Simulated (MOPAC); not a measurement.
Input for MOPAC: AM1 on PH, 2S+1 = 3, a point of a bond scan (R = 3.857 Å).

```
AM1 1SCF PRECISE CHARGE=0 UHF MS=1 THREADS=1
HP

P     -0.00000000 1    -0.00000000 1    -0.08928315 1
H      0.00000000 1     0.00000000 1     3.76774904 1
```

It printed:

```
*******************************************************************************
 **                                                                           **
 **                              MOPAC v23.2.5                                **
 **                                                                           **
 *******************************************************************************
 ** MOPAC's Digital Object Identifier: https://doi.org/10.5281/zenodo.6511958 **
 **                                                                           **
 ** Please cite the open-source release paper for use of this MOPAC version:  **
 ** J. E. Moussa and J. J. P. Stewart (2026)                                  **
 ** MOPAC: An open-source semiempirical molecular orbital program             **
 ** J. Open Source Softw., 11(119), 8025, https://doi.org/10.21105/joss.08025 **
 *******************************************************************************

                              AM1 CALCULATION RESULTS

 *******************************************************************************
 *  AM1        - The AM1 Hamiltonian to be used
 *  UHF        - UNRESTRICTED HARTREE-FOCK CALCULATION
 *
 *
 *
 *                 CHARGE ON SYSTEM = 0
 *
 *
 *
 *  MS=        - IN MECI, MAGNETIC COMPONENT OF SPIN =  1.0
 *  PRECISE    - TIGHTER CRITERIA TO BE USED
 *  1SCF       - DO 1 SCF AND THEN STOP
 *  THREADS=1  - MULTI-THREADING NOT USED
 *  T=         - A TIME OF 172800.0 SECONDS REQUESTED
 *  DUMP=N     - RESTART FILE WRITTEN EVERY 7200.0 SECONDS REQUESTED
 *******************************************************************************
AM1 1SCF PRECISE CHARGE=0 UHF MS=1 THREADS=1
 HP

   ATOM   CHEMICAL          X               Y               Z
  NUMBER   SYMBOL      (ANGSTROMS)     (ANGSTROMS)     (ANGSTROMS)

     1       P         -0.00000000  *  -0.00000000  *  -0.08928315  *
     2       H          0.00000000  *   0.00000000  *   3.76774904  *



          CARTESIAN COORDINATES

    NO.       ATOM           X           Y           Z

     1         P         -0.0000     -0.0000     -0.0893
     2         H          0.0000      0.0000      3.7677

  H: (AM1): M.J.S. DEWAR ET AL, J. AM. CHEM. SOC. 107 3902-3909 (1985)
  P: (AM1): M.J.S.DEWAR, JIE, C, THEOCHEM, 187, 1 (1989)

           Empirical Formula: H P  =     2 atoms



      MOLECULAR POINT GROUP   :   C*v


          UHF CALCULATION, NO. OF ALPHA ELECTRONS =    4
                           NO. OF BETA  ELECTRONS =    2

 -------------------------------------------------------------------------------
 AM1 1SCF PRECISE CHARGE=0 UHF MS=1 THREADS=1
 HP



     1SCF WAS SPECIFIED, SO BFGS WAS NOT USED
     SCF FIELD WAS ACHIEVED


                              AM1 CALCULATION
                                                       MOPAC v23.2.5 Linux




          FINAL HEAT OF FORMATION =        140.81998 KCAL/MOL =     589.19081 KJ/MOL


          COSMO AREA              =         76.20 SQUARE ANGSTROMS
          COSMO VOLUME            =         51.48 CUBIC ANGSTROMS

          IONIZATION POTENTIAL    =          9.719722 EV
          ALPHA SOMO LUMO (EV)    =        -10.005 -2.412
          BETA  SOMO LUMO (EV)    =         -9.720 -2.127
          NO. OF ALPHA ELECTRONS  =          4
          NO. OF BETA  ELECTRONS  =          2
          MOLECULAR WEIGHT        =         31.9817         POINT GROUP:  C*v

          MOLECULAR DIMENSIONS (Angstroms)

            Atom       Atom       Distance
            H     2    P     1     3.85703
            H     2    P     1     0.00000
            P     1    H     2     0.00000


          SCF CALCULATIONS        =          1





   ATOM   CHEMICAL          X               Y               Z
  NUMBER   SYMBOL      (ANGSTROMS)     (ANGSTROMS)     (ANGSTROMS)

     1       P         -0.00000000  *  -0.00000000  *  -0.08928315  *
     2       H          0.00000000  *   0.00000000  *   3.76774904  *

                             CARTESIAN COORDINATES

   1    P       -0.000000000    -0.000000000    -0.089283150
   2    H        0.000000000     0.000000000     3.767749040


           Empirical Formula: H P  =     2 atoms



      MOLECULAR POINT GROUP   :   C*v


          ALPHA EIGENVALUES
 -16.31643 -11.40113 -10.00452 -10.00452  -2.41167


           BETA EIGENVALUES
 -15.53670  -9.71972  -2.12686  -2.12686   1.44585


              NET ATOMIC CHARGES AND DIPOLE CONTRIBUTIONS

  ATOM NO.   TYPE          CHARGE      No. of ELECS.   s-Pop       p-Pop
    1          P          -0.000059        5.0001     1.99999     3.00007
    2          H           0.000059        0.9999     0.99994
 DIPOLE           X         Y         Z       TOTAL
 POINT-CHG.     0.000     0.000     0.001     0.001
 HYBRID         0.000    -0.000     0.000     0.000
 SUM            0.000    -0.000     0.001     0.001


          ATOMIC ORBITAL ELECTRON POPULATIONS

     Atom    s        px        py        pz
    1  P   1.99999   1.00000   1.00000   1.00007
    2  H   0.99994


                    (SZ)    =    1.000000
                    (S**2)  =    2.999569


          ATOMIC ORBITAL SPIN POPULATIONS

    Atom   Total    s     px     py     pz
         Atomic
    1  P  1.0002  0.000  1.000  1.000 -1.000
    2  H  0.9998  1.000

 **********************
 *                    *
 * JOB ENDED NORMALLY *
 *                    *
 **********************




 == MOPAC DONE ==
```

The run finished. Its determinant has ⟨S²⟩ = 3.00, a mixture of spin states.

Cost: roughly 0.020 core-seconds.
